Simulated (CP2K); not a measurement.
# C4H5N (pyrrole): PBE/DZVP-MOLOPT-SR-GTH (core potential)

What is the vertical ionisation energy of C4H5N (pyrrole) at PBE/DZVP-MOLOPT-SR-GTH (core potential)? 

The results are computed with CP2K 2026.2.

**What was measured.**

NIST CCCBDB quotes, for the gas: dipole moment 1.84 D.

The session ends by setting its results against them.

## (1) The molecule

The species is C4H5N (10 atoms), typed as a singlet with charge 0. SMILES: `c1cc[nH]c1`. The shape is that of a PBE0-D4/def2-TZVP optimisation.

Bond lengths: C1–C2 1.417 Å, C2–C3 1.371 Å, C3–N4 1.363 Å, C1–C5 1.371 Å, N4–C5 1.363 Å, C1–H6 1.079 Å, C2–H7 1.079 Å, C3–H8 1.078 Å, N4–H9 1.003 Å, C5–H10 1.078 Å. Some angles: C1–C2–C3 107.3°, C2–C1–C5 107.3°, C2–C3–N4 107.7°, C3–N4–C5 110.0°, C1–C5–N4 107.7°, C1–C2–H7 126.9°, C3–C2–H7 125.7°, C2–C1–H6 126.9°, C5–C1–H6 125.7°, C2–C3–H8 131.0°.

## (2) A single-point energy at PBE/DZVP-MOLOPT-SR-GTH (core potential)

Input file mol.inp:

```
&GLOBAL
   PROJECT_NAME mol
   RUN_TYPE ENERGY
   PRINT_LEVEL MEDIUM
&END GLOBAL
&FORCE_EVAL
   METHOD Quickstep
   &DFT
      BASIS_SET_FILE_NAME BASIS_MOLOPT
      POTENTIAL_FILE_NAME GTH_POTENTIALS
      &QS
         METHOD GPW
         EPS_DEFAULT 1.0E-10
      &END QS
      &MGRID
         CUTOFF 400
         REL_CUTOFF 50
         NGRIDS 4
      &END MGRID
      &POISSON
         PERIODIC NONE
         POISSON_SOLVER MULTIPOLE
      &END POISSON
      &SCF
         SCF_GUESS ATOMIC
         EPS_SCF 1.0E-06
         MAX_SCF 30
         &OT
            MINIMIZER CG
            PRECONDITIONER FULL_ALL
         &END OT
         &OUTER_SCF
            EPS_SCF 1.0E-06
            MAX_SCF 10
         &END OUTER_SCF
      &END SCF
      &XC
         &XC_FUNCTIONAL PBE
         &END XC_FUNCTIONAL
      &END XC
      ! extra output
      &PRINT
         &MOMENTS
            PERIODIC F
            REFERENCE COM
            MAX_MOMENT 1
         &END MOMENTS
         &MO_CUBES
            NLUMO 5
            NHOMO -1
            WRITE_CUBE F
         &END MO_CUBES
         &HIRSHFELD OFF
         &END HIRSHFELD
      &END PRINT
   &END DFT
   ! structure
   &SUBSYS
      &CELL
         ABC 9.7 10.9 10.6
         PERIODIC NONE
      &END CELL
      &COORD
         C      5.144800     5.999950     4.389450
         C      5.510400     4.681450     4.756050
         C      4.850500     4.383550     5.920450
         N      4.104800     5.471950     6.264250
         C      4.274100     6.462150     5.342450
         H      5.481500     6.549250     3.524450
         H      6.181700     4.024050     4.226450
         H      4.852600     3.491550     6.525550
         H      3.518300     5.534850     7.075550
         H      3.766400     7.408450     5.436550
      &END COORD
      &KIND C
         BASIS_SET DZVP-MOLOPT-SR-GTH-q4
         POTENTIAL GTH-PBE-q4
      &END KIND
      &KIND N
         BASIS_SET DZVP-MOLOPT-SR-GTH-q5
         POTENTIAL GTH-PBE-q5
      &END KIND
      &KIND H
         BASIS_SET DZVP-MOLOPT-SR-GTH-q1
         POTENTIAL GTH-PBE-q1
      &END KIND
   &END SUBSYS
&END FORCE_EVAL
```

The run is started by

```
$ OMP_NUM_THREADS=1 cp2k.psmp -i mol.inp > mol.out 2>&1
```

The program printed:

```text
CP2K| version string:                                       CP2K version 2026.2
 CP2K| Input file name                                                   mol.inp

[... 230 lines left out ...]
  Decoupling Energy:                                               0.0002201928
[... 19 lines left out ...]
  Decoupling Energy:                                               0.0001406729
[... 19 lines left out ...]
  Decoupling Energy:                                               0.0001688778
[... 19 lines left out ...]
  Decoupling Energy:                                               0.0001692998
[... 19 lines left out ...]
  Decoupling Energy:                                               0.0001696932
[... 19 lines left out ...]
  Decoupling Energy:                                               0.0001696895
[... 52 lines left out ...]
 OT| Eigensolver reached convergence in 175 iterations
[... 42 lines left out ...]
 -------------------------------------------------------------------------------
```

Run time: 54 s. Hardware: 1 thread of Intel Xeon 6975P-C (Granite Rapids), shared host; peak memory 0.89 GiB.

## (3) The doublet cation at the same level

Input file gas.inp:

```
&GLOBAL
  PROJECT_NAME gas
  RUN_TYPE ENERGY
  PRINT_LEVEL MEDIUM
&END GLOBAL

&FORCE_EVAL
  METHOD QUICKSTEP
  &DFT
    BASIS_SET_FILE_NAME BASIS_MOLOPT
    POTENTIAL_FILE_NAME GTH_POTENTIALS
    CHARGE 1
    MULTIPLICITY 2
    UKS T
    # Quickstep
    &QS
      METHOD GPW
      EPS_DEFAULT 1.0E-10
    &END QS
    # real-space grids
    &MGRID
      CUTOFF 400
      REL_CUTOFF 50
      NGRIDS 4
    &END MGRID
    &POISSON
      PERIODIC NONE
      POISSON_SOLVER MULTIPOLE
    &END POISSON
    # self-consistent field
    &SCF
      SCF_GUESS ATOMIC
      EPS_SCF 1.0E-06
      MAX_SCF 30
      &OT
        MINIMIZER CG
        PRECONDITIONER FULL_ALL
      &END OT
      &OUTER_SCF
        EPS_SCF 1.0E-06
        MAX_SCF 8
      &END OUTER_SCF
    &END SCF
    # functional
    &XC
      &XC_FUNCTIONAL PBE
      &END XC_FUNCTIONAL
    &END XC
    # extra output
    &PRINT
      &MOMENTS
        PERIODIC F
        REFERENCE COM
        MAX_MOMENT 1
      &END MOMENTS
      &MO_CUBES
        NLUMO 3
        NHOMO -1
        WRITE_CUBE F
      &END MO_CUBES
      &HIRSHFELD OFF
      &END HIRSHFELD
    &END PRINT
  &END DFT
  &SUBSYS
    # vacuum box
    &CELL
      ABC 9.7 10.9 10.6
      PERIODIC NONE
    &END CELL
    &COORD
      C      0.384600     0.594100    -0.956400
      C      0.750200    -0.724400    -0.589800
      C      0.090300    -1.022300     0.574600
      N     -0.655400     0.066100     0.918400
      C     -0.486100     1.056300    -0.003400
      H      0.721300     1.143400    -1.821400
      H      1.421500    -1.381800    -1.119400
      H      0.092400    -1.914300     1.179700
      H     -1.241900     0.129000     1.729700
      H     -0.993800     2.002600     0.090700
    &END COORD
    &TOPOLOGY
      &CENTER_COORDINATES
      &END CENTER_COORDINATES
    &END TOPOLOGY
    &KIND C
      BASIS_SET DZVP-MOLOPT-SR-GTH-q4
      POTENTIAL GTH-PBE-q4
    &END KIND
    &KIND N
      BASIS_SET DZVP-MOLOPT-SR-GTH-q5
      POTENTIAL GTH-PBE-q5
    &END KIND
    &KIND H
      BASIS_SET DZVP-MOLOPT-SR-GTH-q1
      POTENTIAL GTH-PBE-q1
    &END KIND
  &END SUBSYS
&END FORCE_EVAL
```

The run is started by

```
$ OMP_NUM_THREADS=1 cp2k.psmp -i gas.inp > gas.out 2>&1
```

The program printed:

```text
CP2K| version string:                                       CP2K version 2026.2
 CP2K| Input file name                                                   gas.inp

[... 252 lines left out ...]
  Decoupling Energy:                                               0.0827271629
[... 27 lines left out ...]
  Decoupling Energy:                                               0.0829199511
[... 27 lines left out ...]
  Decoupling Energy:                                               0.0829226258
[... 27 lines left out ...]
  Decoupling Energy:                                               0.0829173434
[... 44 lines left out ...]
  Decoupling Energy:                                               0.0829288394
[... 27 lines left out ...]
  Decoupling Energy:                                               0.0829302726
[... 75 lines left out ...]
 OT| Eigensolver reached convergence in 121 iterations
[... 42 lines left out ...]
 -------------------------------------------------------------------------------
```

Run time: 2.3 min. Hardware: 1 thread of Intel Xeon 6975P-C (Granite Rapids), shared host; peak memory 1.1 GiB.

## (4) Summary of results

Level: PBE/DZVP-MOLOPT-SR-GTH (core potential).

| quantity | value |
| --- | --- |
| singlet C4H5N: total energy | -35.64937 Eh |
| singlet C4H5N: dipole moment | 1.87 D |
| singlet C4H5N: HOMO energy | -4.98 eV |
| singlet C4H5N: LUMO energy | 0.31 eV |
| singlet C4H5N: HOMO–LUMO gap | 5.29 eV |
| doublet cation: total energy | -35.34775 Eh |
| doublet cation: HOMO energy (highest over α and β) | -12.47 eV |
| doublet cation: LUMO energy (lowest over α and β) | -11.39 eV |
| doublet cation: ⟨S²⟩ | 0.759 |
| vertical ionisation energy (to the doublet cation) | 8.208 eV |

In words: The vertical ionisation energy comes to 8.21 eV (189 kcal/mol). The negative HOMO energy of the first species, 4.98 eV, lies 3.23 eV below that difference. At PBE/DZVP-MOLOPT-SR-GTH: The measured dipole moment is 1.84 D (NIST CCCBDB); the computed value is 0.03 D (1.8 %) too high. Mulliken charges (doublet cation) run from +0.04 on C1 to +0.16 on H9; they depend strongly on the basis.
